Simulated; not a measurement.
# AlSiH (triplet): correlated methods under varied settings at distance Si1–Al2 = 3.799 Å

What do other methods and options give for AlSiH (triplet) at this geometry, and how long do they take?

Method: the settings change from run to run; program: unnamed code, Gaussian basis.

31 further runs of the same task are left out: 2 for a mislabelled method, 23 that didn't finish, 6 set aside as unsound or not needed.

## 1. The system

The geometry derives from a PBE0/def2-TZVP stationary point (not a proven minimum). One bond is set to the value named and the two fragments are kept rigid.

3 atoms, charge 0, spin multiplicity 3.

Atoms are counted from 1 here; the program's logs count them from 0.

Bond lengths: Si1–H3 1.598 Å.

## 2. BCCD on ROHF/6-31G

in.yaml

```yaml
crystal:
  periodic: [false, false, false]
  atoms:
    - {symbol: Si, position_ang: [0.000000, -0.464031, 1.549596]}
    - {symbol: Al, position_ang: [0.000000, -0.425622, -2.249210]}
    - {symbol: H, position_ang: [0.000000, 0.889653, 0.699615]}
basis:
  gaussian: {orbitals: 6-31G}
magnetization: {spin_polarized: false, initial_magnetization: 2}
correlation: {method: bccd, electrons: outside_noble_gas}
output: {forces: true}
```

Run with:

```console
$ dft run in.yaml --threads 1 --pin off --events-out ev --progress --plain --max-ram 2393MiB
```

Standard output:

```text
Functional definition: HF
  name "HF"
  cite "Fock, Z. Phys. 61, 126 (1930) doi:10.1007/BF01340294"
  parent pbe
  exchange = exact_x
  correlation = 0
310 factors; integrals over basis functions are off by at most 2.1e-4 eV
mean field evaluation 1: about -14455.1322 eV, gradient 7.3e0 eV
mean field evaluation 2: about -14455.1327 eV, gradient 7.3e0 eV
mean field evaluation 4: about -14455.7912 eV, gradient 1.8e0 eV
mean field evaluation 8: about -14456.0617 eV, gradient 1.1e0 eV
mean field evaluation 16: about -14456.2079 eV, gradient 7.8e-3 eV
mean field evaluation 32: about -14456.2078 eV, gradient 1.6e-2 eV
mean field evaluation 64: about -14452.1292 eV, gradient 1.1e1 eV
mean field evaluation 96: about -14456.2045 eV, gradient 2.6e-1 eV
mean field evaluation 128: about -14456.1260 eV, gradient 8.2e-1 eV
mean field evaluation 160: about -14456.2034 eV, gradient 3.1e-1 eV
mean field evaluation 192: about -14451.0330 eV, gradient 6.1e0 eV
mean field evaluation 224: about -14455.8141 eV, gradient 1.9e-1 eV
mean field evaluation 256: about -14455.9979 eV, gradient 1.0e-3 eV
mean field evaluation 288: about -14455.4647 eV, gradient 6.4e-3 eV
mean field evaluation 320: about -14451.8447 eV, gradient 1.7e-2 eV
mean field evaluation 352: about -14455.8257 eV, gradient 6.0e-1 eV
mean field evaluation 384: about -14455.4647 eV, gradient 1.7e-2 eV
mean field evaluation 416: about -14451.0178 eV, gradient 1.3e1 eV
mean field evaluation 448: about -14452.2825 eV, gradient 1.4e-2 eV
mean field evaluation 480: about -14452.2231 eV, gradient 9.2e-3 eV
mean field evaluation 512: about -14455.8283 eV, gradient 9.7e-4 eV
mean field evaluation 544: about -14456.0989 eV, gradient 1.1e0 eV
mean field evaluation 576: about -14455.4647 eV, gradient 7.8e-3 eV
mean field evaluation 608: about -14452.7108 eV, gradient 2.9e-4 eV
mean field evaluation 640: about -14455.9976 eV, gradient 1.6e-1 eV
mean field evaluation 672: about -14456.2078 eV, gradient 3.3e-2 eV
mean field evaluation 704: about -14452.4774 eV, gradient 1.7e0 eV
mean field evaluation 736: about -14456.2078 eV, gradient 1.7e-2 eV
mean field evaluation 768: about -14455.7970 eV, gradient 3.2e-1 eV
mean field evaluation 800: about -14455.4646 eV, gradient 2.9e-2 eV
mean field evaluation 832: about -14453.5720 eV, gradient 3.1e-2 eV
mean field evaluation 864: about -14452.4968 eV, gradient 2.0e0 eV
mean field evaluation 896: about -14453.5706 eV, gradient 3.5e-2 eV
mean field -14456.20791992 eV, -531.2558422875 hartree, gradient 2.5e-6 eV, S^2 2.000000; 24 other end points of the search recorded, 0 dependent functions left out
mean field evaluation 928: about -14455.9686 eV, gradient 1.7e0 eV
mean field evaluation 960: about -14455.8641 eV, gradient 2.0e-1 eV
mean field evaluation 992: about -14455.8611 eV, gradient 3.7e-2 eV
determinant -14456.20791992 eV, -531.2558422875 hartree, with singles and doubles -14458.52641768 eV, -531.3410455086 hartree
determinant -14455.99794849 eV, -531.2481259796 hartree, with singles and doubles -14458.36764894 eV, -531.3352108650 hartree
determinant -14455.83348196 eV, -531.2420819460 hartree, with singles and doubles -14457.97110946 eV, -531.3206383078 hartree
determinant -14455.82829520 eV, -531.2418913363 hartree, with singles and doubles -14457.94496803 eV, -531.3196776279 hartree
determinant -14455.75058987 eV, -531.2390357179 hartree, with singles and doubles -14457.89182871 eV, -531.3177247941 hartree
determinant -14455.72090132 eV, -531.2379446839 hartree, with singles and doubles -14458.45129940 eV, -531.3382849625 hartree
determinant -14455.46465745 eV, -531.2285278955 hartree, with singles and doubles -14457.60113924 eV, -531.3070421532 hartree
determinant -14453.88233960 eV, -531.1703787869 hartree, with singles and doubles -14456.53069776 eV, -531.2677041543 hartree
determinant -14453.57209937 eV, -531.1589776688 hartree, with singles and doubles -14456.79603143 eV, -531.2774549868 hartree
determinant -14452.71077047 eV, -531.1273244156 hartree, with singles and doubles -14456.24929886 eV, -531.2573629353 hartree
determinant -14456.20791992 eV, -531.2558422875 hartree, with singles and doubles -14458.53563250 eV, -531.3413841469 hartree
determinant -14455.99794849 eV, -531.2481259796 hartree, with singles and doubles -14458.40881100 eV, -531.3367235427 hartree
determinant -14455.72090132 eV, -531.2379446839 hartree, with singles and doubles -14458.47388845 eV, -531.3391150951 hartree
10 core orbitals not correlated: weight in the atoms' cores, before any rotation towards them, 1.000 or more for the frozen orbitals, at most 0.000 for the correlated occupied ones
reference -14456.20791992 eV, -531.2558422875 hartree; 5, 3 occupied and 13, 15 virtual orbitals, 310 factors
second order -1.45008371 eV of doubles, -0.02960816 eV of singles
cycle   1  -2.34338316 eV  change   -1.6e-2 eV  update   3.0e-2
cycle   2  -2.32725028 eV  change    1.6e-2 eV  update   1.3e-2
cycle   3  -2.31597195 eV  change    1.1e-2 eV  update   8.1e-3
cycle   4  -2.31391603 eV  change    2.1e-3 eV  update   4.3e-3
cycle   5  -2.31490539 eV  change   -9.9e-4 eV  update   2.4e-3
cycle   6  -2.31537718 eV  change   -4.7e-4 eV  update   1.6e-3
cycle   7  -2.31531851 eV  change    5.9e-5 eV  update   1.3e-3
cycle   8  -2.31495266 eV  change    3.7e-4 eV  update   9.4e-4
cycle   9  -2.31481387 eV  change    1.4e-4 eV  update   4.7e-4
cycle  10  -2.31487940 eV  change   -6.6e-5 eV  update   2.2e-4
cycle  11  -2.31491551 eV  change   -3.6e-5 eV  update   1.3e-4
cycle  12  -2.31491291 eV  change    2.6e-6 eV  update   6.8e-5
cycle  13  -2.31490934 eV  change    3.6e-6 eV  update   3.1e-5
cycle  14  -2.31491940 eV  change   -1.0e-5 eV  update   1.8e-5
cycle  15  -2.31492173 eV  change   -2.3e-6 eV  update   1.1e-5
cycle  16  -2.31491885 eV  change    2.9e-6 eV  update   7.8e-6
cycle  17  -2.31491563 eV  change    3.2e-6 eV  update   3.9e-6
cycle  18  -2.31491494 eV  change    6.9e-7 eV  update   2.1e-6
cycle  19  -2.31491519 eV  change   -2.5e-7 eV  update   1.3e-6
cycle  20  -2.31491559 eV  change   -4.0e-7 eV  update   9.6e-7
cycle  21  -2.31491589 eV  change   -3.1e-7 eV  update   6.6e-7
cycle  22  -2.31491587 eV  change    2.5e-8 eV  update   4.7e-7
cycle  23  -2.31491573 eV  change    1.4e-7 eV  update   2.8e-7
cycle  24  -2.31491579 eV  change   -5.9e-8 eV  update   1.7e-7
cycle  25  -2.31491586 eV  change   -7.4e-8 eV  update   1.4e-7
cycle  26  -2.31491582 eV  change    3.9e-8 eV  update   1.1e-7
cycle  27  -2.31491572 eV  change    9.6e-8 eV  update   7.8e-8
the calculation of the forces begins
Total energy: -14458.52283565 eV, -531.3409138713 hartree
Atom 0 at     0.000000    -0.464031     1.549596 Å, force    -0.000000    -0.123304    -0.759503 eV/Å
Atom 1 at     0.000000    -0.425622    -2.249210 Å, force    -0.000000    -0.056324     0.735090 eV/Å
Atom 2 at     0.000000     0.889653     0.699615 Å, force     0.000000     0.179627     0.024413 eV/Å
Dipole moment:     0.000000     0.073405    -0.871390 e Å
```

It took 5.5 s on 1 thread of Intel Xeon Platinum 8259CL at 2.50GHz, shared host.

From the report: correlation -2.3149 eV; largest double amplitude 0.13.

## 3. NEVPT2(2,4)/6-31G

in.yaml, as its differences from that of step 2:

```diff
@@ -9,3 +9,3 @@
 magnetization: {spin_polarized: false, initial_magnetization: 2}
-correlation: {method: bccd, electrons: outside_noble_gas}
+correlation: {method: sc_nevpt2, electrons: outside_noble_gas, active_space: {window: {electrons: 2, orbitals: 4}, states: [{multiplicity: 3, weights: [1, 1, 0.5, 1]}], root: 2}}
 output: {forces: true}
```

The command is unchanged.

Standard output:

```text
Functional definition: HF
  name "HF"
  cite "Fock, Z. Phys. 61, 126 (1930) doi:10.1007/BF01340294"
  parent pbe
  exchange = exact_x
  correlation = 0
556 factors; integrals over basis functions are off by at most 1.6e-7 eV
mean field evaluation 1: about -14455.1321 eV, gradient 7.3e0 eV
mean field evaluation 2: about -14455.1328 eV, gradient 7.3e0 eV
mean field evaluation 4: about -14455.7912 eV, gradient 1.8e0 eV
mean field evaluation 8: about -14456.0619 eV, gradient 1.1e0 eV
mean field evaluation 16: about -14456.2080 eV, gradient 7.8e-3 eV
mean field evaluation 32: about -14450.8576 eV, gradient 1.3e1 eV
mean field evaluation 64: about -14456.0009 eV, gradient 2.0e-1 eV
mean field evaluation 96: about -14456.2080 eV, gradient 4.0e-2 eV
mean field evaluation 128: about -14455.8284 eV, gradient 8.0e-7 eV
mean field evaluation 160: about -14456.2077 eV, gradient 1.7e-1 eV
mean field -14456.20799734 eV, -531.2558451325 hartree, gradient 2.7e-6 eV, S^2 2.000000; 18 other end points of the search recorded, 0 dependent functions left out
reference -14456.20799734 eV, -531.2558451325 hartree; 15, 13 occupied and 13, 15 virtual orbitals, 556 factors
state -14456.19497529 eV, -531.2553665808 hartree
state -14455.83098177 eV, -531.2419900658 hartree
state -14455.82921889 eV, -531.2419252812 hartree
state -14455.72928140 eV, -531.2382526463 hartree
state -14456.19497529 eV, -531.2553665808 hartree; corrected -14457.61543223 eV, -531.3075674107 hartree
state -14455.83098177 eV, -531.2419900658 hartree; corrected -14457.15572881 eV, -531.2906736215 hartree
state -14455.82921889 eV, -531.2419252812 hartree; corrected -14457.14983072 eV, -531.2904568707 hartree
state -14455.72928140 eV, -531.2382526463 hartree; corrected -14457.05921682 eV, -531.2871268715 hartree
the calculation of the forces begins
Total energy: -14457.14983072 eV, -531.2904568707 hartree
Atom 0 at     0.000000    -0.464031     1.549596 Å, force    -0.000000     0.248656    -0.031837 eV/Å
Atom 1 at     0.000000    -0.425622    -2.249210 Å, force     0.000000     0.011202    -0.102810 eV/Å
Atom 2 at     0.000000     0.889653     0.699615 Å, force     0.000000    -0.259858     0.134647 eV/Å
Dipole moment:    -0.000000     0.076924    -0.008824 e Å
```

It took 3 s on 1 thread of Intel Xeon Platinum 8259CL at 2.50GHz, shared host.

From the report: 8 determinants; active occupations (of the averaged states) 0.67, 0.49, 0.45, 0.39.

## 4. BCCD(T) on ROHF/6-31G

in.yaml

```yaml
crystal:
  periodic: [false, false, false]
  atoms:
    - {symbol: Si, position_ang: [0.000000, -0.464031, 1.549596]}
    - {symbol: Al, position_ang: [0.000000, -0.425622, -2.249210]}
    - {symbol: H, position_ang: [0.000000, 0.889653, 0.699615]}
basis:
  gaussian: {orbitals: 6-31G, fitting: {mean_field: def2-universal-jkfit}}
magnetization: {spin_polarized: false, initial_magnetization: 2}
correlation: {method: bccd_t, electrons: outside_noble_gas}
output: {forces: true}
```

The command is unchanged.

Standard output:

```text
Functional definition: HF
  name "HF"
  cite "Fock, Z. Phys. 61, 126 (1930) doi:10.1007/BF01340294"
  parent pbe
  exchange = exact_x
  correlation = 0
274 factors; integrals over basis functions are off by at most 1.0e-1 eV
mean field evaluation 1: about -14455.1327 eV, gradient 7.3e0 eV
mean field evaluation 2: about -14451.8701 eV, gradient 1.6e1 eV
mean field evaluation 4: about -14455.8907 eV, gradient 1.8e0 eV
mean field evaluation 8: about -14456.1651 eV, gradient 6.1e-1 eV
mean field evaluation 16: about -14456.0458 eV, gradient 2.4e0 eV
mean field evaluation 32: about -14455.5567 eV, gradient 3.0e0 eV
mean field evaluation 64: about -14456.1765 eV, gradient 3.5e-1 eV
mean field evaluation 96: about -14455.5491 eV, gradient 2.9e0 eV
mean field evaluation 128: about -14456.2079 eV, gradient 8.0e-6 eV
mean field evaluation 160: about -14455.8279 eV, gradient 1.1e-1 eV
mean field evaluation 192: about -14455.7505 eV, gradient 7.2e-4 eV
mean field evaluation 224: about -14451.8443 eV, gradient 3.7e-2 eV
mean field evaluation 256: about -14455.9843 eV, gradient 7.0e-1 eV
mean field evaluation 288: about -14453.5722 eV, gradient 7.5e-2 eV
mean field evaluation 320: about -14452.2591 eV, gradient 1.6e0 eV
mean field evaluation 352: about -14453.5721 eV, gradient 1.1e-1 eV
mean field evaluation 384: about -14454.3839 eV, gradient 7.5e0 eV
mean field evaluation 416: about -14452.6641 eV, gradient 3.4e-1 eV
mean field evaluation 448: about -14455.7870 eV, gradient 1.6e0 eV
mean field evaluation 480: about -14456.2079 eV, gradient 7.0e-3 eV
mean field evaluation 512: about -14452.5456 eV, gradient 6.8e-4 eV
mean field evaluation 544: about -14455.7505 eV, gradient 2.9e-2 eV
mean field evaluation 576: about -14452.6371 eV, gradient 2.7e-1 eV
mean field evaluation 608: about -14450.7473 eV, gradient 1.0e1 eV
mean field -14456.20785249 eV, -531.2558398096 hartree, gradient 8.0e-6 eV, S^2 2.000000; 24 other end points of the search recorded, 0 dependent functions left out
mean field evaluation 640: about -14455.9777 eV, gradient 2.1e0 eV
mean field evaluation 672: about -14456.0760 eV, gradient 5.8e-1 eV
mean field evaluation 704: about -14456.0272 eV, gradient 1.9e-1 eV
determinant -14456.20785249 eV, -531.2558398096 hartree, with singles and doubles -14458.52665075 eV, -531.3410540739 hartree
determinant -14455.99779811 eV, -531.2481204534 hartree, with singles and doubles -14458.36789837 eV, -531.3352200314 hartree
determinant -14455.83341770 eV, -531.2420795845 hartree, with singles and doubles -14457.97130442 eV, -531.3206454726 hartree
determinant -14455.82815586 eV, -531.2418862157 hartree, with singles and doubles -14457.94511827 eV, -531.3196831494 hartree
determinant -14455.75053720 eV, -531.2390337824 hartree, with singles and doubles -14457.89205347 eV, -531.3177330539 hartree
determinant -14455.72084228 eV, -531.2379425144 hartree, with singles and doubles -14458.45151672 eV, -531.3382929489 hartree
determinant -14455.46452032 eV, -531.2285228561 hartree, with singles and doubles -14457.60127862 eV, -531.3070472750 hartree
determinant -14453.88242330 eV, -531.1703818628 hartree, with singles and doubles -14456.53134292 eV, -531.2677278634 hartree
determinant -14453.57211952 eV, -531.1589784095 hartree, with singles and doubles -14456.79630813 eV, -531.2774651551 hartree
determinant -14452.71079203 eV, -531.1273252077 hartree, with singles and doubles -14456.24965647 eV, -531.2573760774 hartree
determinant -14456.20785249 eV, -531.2558398096 hartree, with singles and doubles -14458.53587188 eV, -531.3413929441 hartree
determinant -14455.99779811 eV, -531.2481204534 hartree, with singles and doubles -14458.40901658 eV, -531.3367310977 hartree
determinant -14455.72084228 eV, -531.2379425144 hartree, with singles and doubles -14458.47413743 eV, -531.3391242449 hartree
10 core orbitals not correlated: weight in the atoms' cores, before any rotation towards them, 1.000 or more for the frozen orbitals, at most 0.000 for the correlated occupied ones
reference -14456.20785249 eV, -531.2558398096 hartree; 5, 3 occupied and 13, 15 virtual orbitals, 274 factors
second order -1.44899931 eV of doubles, -0.02960695 eV of singles
cycle   1  -2.34369129 eV  change   -1.6e-2 eV  update   3.0e-2
cycle   2  -2.32755994 eV  change    1.6e-2 eV  update   1.3e-2
cycle   3  -2.31628080 eV  change    1.1e-2 eV  update   8.1e-3
cycle   4  -2.31422761 eV  change    2.1e-3 eV  update   4.3e-3
cycle   5  -2.31521987 eV  change   -9.9e-4 eV  update   2.4e-3
cycle   6  -2.31569147 eV  change   -4.7e-4 eV  update   1.6e-3
cycle   7  -2.31563129 eV  change    6.0e-5 eV  update   1.3e-3
cycle   8  -2.31526656 eV  change    3.6e-4 eV  update   9.4e-4
cycle   9  -2.31512721 eV  change    1.4e-4 eV  update   4.7e-4
cycle  10  -2.31519274 eV  change   -6.6e-5 eV  update   2.2e-4
cycle  11  -2.31522861 eV  change   -3.6e-5 eV  update   1.3e-4
cycle  12  -2.31522600 eV  change    2.6e-6 eV  update   6.8e-5
cycle  13  -2.31522233 eV  change    3.7e-6 eV  update   3.1e-5
cycle  14  -2.31523238 eV  change   -1.0e-5 eV  update   1.8e-5
cycle  15  -2.31523471 eV  change   -2.3e-6 eV  update   1.1e-5
cycle  16  -2.31523185 eV  change    2.9e-6 eV  update   7.8e-6
cycle  17  -2.31522843 eV  change    3.4e-6 eV  update   3.9e-6
cycle  18  -2.31522786 eV  change    5.7e-7 eV  update   2.1e-6
cycle  19  -2.31522811 eV  change   -2.5e-7 eV  update   1.3e-6
cycle  20  -2.31522877 eV  change   -6.6e-7 eV  update   1.0e-6
cycle  21  -2.31522875 eV  change    2.6e-8 eV  update   7.0e-7
cycle  22  -2.31522867 eV  change    7.2e-8 eV  update   4.8e-7
cycle  23  -2.31522879 eV  change   -1.1e-7 eV  update   3.3e-7
cycle  24  -2.31522886 eV  change   -7.1e-8 eV  update   2.5e-7
cycle  25  -2.31522883 eV  change    2.5e-8 eV  update   1.3e-7
cycle  26  -2.31522874 eV  change    9.8e-8 eV  update   1.1e-7
cycle  27  -2.31522878 eV  change   -4.4e-8 eV  update   6.1e-8
perturbative correction -0.05855282 eV, -0.0021517763 hartree
the calculation of the forces begins
Total energy: -14458.58163409 eV, -531.3430746742 hartree
Atom 0 at     0.000000    -0.464031     1.549596 Å, force     0.000000    -0.148006    -0.772019 eV/Å
Atom 1 at     0.000000    -0.425622    -2.249210 Å, force    -0.000000    -0.044297     0.790900 eV/Å
Atom 2 at     0.000000     0.889653     0.699615 Å, force    -0.000000     0.192303    -0.018881 eV/Å
Dipole moment:    -0.000000     0.071172    -0.847647 e Å
```

It took 6 s on 1 thread of Intel Xeon Platinum 8259CL at 2.50GHz, shared host.

From the report: correlation -2.3738 eV; largest double amplitude 0.13.

## 5. CCSD on UHF/aug-cc-pVDZ

in.yaml

```yaml
crystal:
  periodic: [false, false, false]
  atoms:
    - {symbol: Si, position_ang: [0.000000, -0.464031, 1.549596]}
    - {symbol: Al, position_ang: [0.000000, -0.425622, -2.249210]}
    - {symbol: H, position_ang: [0.000000, 0.889653, 0.699615]}
basis:
  gaussian: {orbitals: aug-cc-pVDZ, fitting: {mean_field: def2-universal-jkfit}}
magnetization: {spin_polarized: true, initial_magnetization: 2}
correlation: {method: ccsd, electrons: outside_noble_gas, diis_vectors: 12}
accuracy: high
scf: {omitted_lower_state_checks: [cluster_reference]}
```

Same command.

Standard output:

```text
Functional definition: HF
  name "HF"
  cite "Fock, Z. Phys. 61, 126 (1930) doi:10.1007/BF01340294"
  parent pbe
  exchange = exact_x
  correlation = 0
these checks for a lower state are left out or cut short: cluster_reference
274 factors; integrals over basis functions are off by at most 4.1e-1 eV
mean field evaluation 1: about -14456.2708 eV, gradient 7.8e0 eV
mean field evaluation 2: about -14457.3051 eV, gradient 3.1e0 eV
mean field evaluation 4: about -14457.5698 eV, gradient 9.8e-1 eV
mean field evaluation 8: about -14457.8156 eV, gradient 6.7e-2 eV
mean field evaluation 16: about -14457.4412 eV, gradient 5.5e-2 eV
mean field evaluation 32: about -14457.4154 eV, gradient 1.4e-2 eV
mean field evaluation 64: about -14457.8121 eV, gradient 1.2e-1 eV
mean field evaluation 96: about -14457.5936 eV, gradient 3.3e-1 eV
mean field evaluation 128: about -14456.2708 eV, gradient 7.8e0 eV
mean field -14457.81569749 eV, -531.3149270233 hartree, gradient 2.2e-8 eV, S^2 2.041224; 18 other end points of the search recorded, 0 dependent functions left out
10 core orbitals not correlated: weight in the atoms' cores, before any rotation towards them, 1.000 or more for the frozen orbitals, at most 0.000 for the correlated occupied ones
reference -14457.81569749 eV, -531.3149270233 hartree; 5, 3 occupied and 48, 50 virtual orbitals, 274 factors
second order -2.92158974 eV of doubles, -0.00000000 eV of singles
cycle   1  -3.63659999 eV  change   -7.2e-1 eV  update   9.5e-2
cycle   2  -4.00621128 eV  change   -3.7e-1 eV  update   4.5e-2
cycle   3  -4.03655560 eV  change   -3.0e-2 eV  update   1.9e-2
cycle   4  -4.04402316 eV  change   -7.5e-3 eV  update   1.2e-2
cycle   5  -4.05078864 eV  change   -6.8e-3 eV  update   8.9e-3
cycle   6  -4.05117295 eV  change   -3.8e-4 eV  update   5.2e-3
cycle   7  -4.05193110 eV  change   -7.6e-4 eV  update   2.8e-3
cycle   8  -4.05410572 eV  change   -2.2e-3 eV  update   2.0e-3
cycle   9  -4.05361065 eV  change    5.0e-4 eV  update   1.4e-3
cycle  10  -4.05333185 eV  change    2.8e-4 eV  update   9.7e-4
cycle  11  -4.05434394 eV  change   -1.0e-3 eV  update   6.7e-4
cycle  12  -4.05410123 eV  change    2.4e-4 eV  update   4.3e-4
cycle  13  -4.05374620 eV  change    3.6e-4 eV  update   2.8e-4
cycle  14  -4.05398442 eV  change   -2.4e-4 eV  update   1.4e-4
cycle  15  -4.05398229 eV  change    2.1e-6 eV  update   4.7e-5
cycle  16  -4.05396638 eV  change    1.6e-5 eV  update   2.2e-5
cycle  17  -4.05395188 eV  change    1.4e-5 eV  update   9.6e-6
cycle  18  -4.05395426 eV  change   -2.4e-6 eV  update   4.5e-6
cycle  19  -4.05395470 eV  change   -4.4e-7 eV  update   2.1e-6
cycle  20  -4.05395532 eV  change   -6.2e-7 eV  update   1.1e-6
cycle  21  -4.05395524 eV  change    8.4e-8 eV  update   4.0e-7
cycle  22  -4.05395527 eV  change   -3.7e-8 eV  update   2.0e-7
cycle  23  -4.05395526 eV  change    1.0e-8 eV  update   1.0e-7
cycle  24  -4.05395523 eV  change    2.9e-8 eV  update   6.1e-8
cycle  25  -4.05395524 eV  change   -7.8e-9 eV  update   4.3e-8
cycle  26  -4.05395528 eV  change   -4.4e-8 eV  update   9.4e-8
cycle  27  -4.05395531 eV  change   -3.0e-8 eV  update   3.8e-8
cycle  28  -4.05395533 eV  change   -1.7e-8 eV  update   1.8e-8
cycle  29  -4.05395534 eV  change   -9.5e-9 eV  update   9.8e-9
cycle  30  -4.05395534 eV  change   -2.7e-9 eV  update   5.6e-9
cycle  31  -4.05395534 eV  change   7.1e-10 eV  update   3.3e-9
cycle  32  -4.05395534 eV  change    1.5e-9 eV  update   1.6e-9
cycle  33  -4.05395534 eV  change   8.9e-10 eV  update  8.7e-10
cycle  34  -4.05395534 eV  change   1.8e-10 eV  update  5.3e-10
Total energy: -14461.86965283 eV, -531.4639071342 hartree
Checks for a lower state left out: cluster_reference
```

Wall time 7 s (1 thread of Intel Xeon Platinum 8259CL at 2.50GHz, shared host).

From the report: ⟨S²⟩ of the determinant 2.041 (pure triplet: 2.00); correlation -4.0540 eV; T1 0.046; largest double amplitude 0.07.

[end of part 1 of 2]
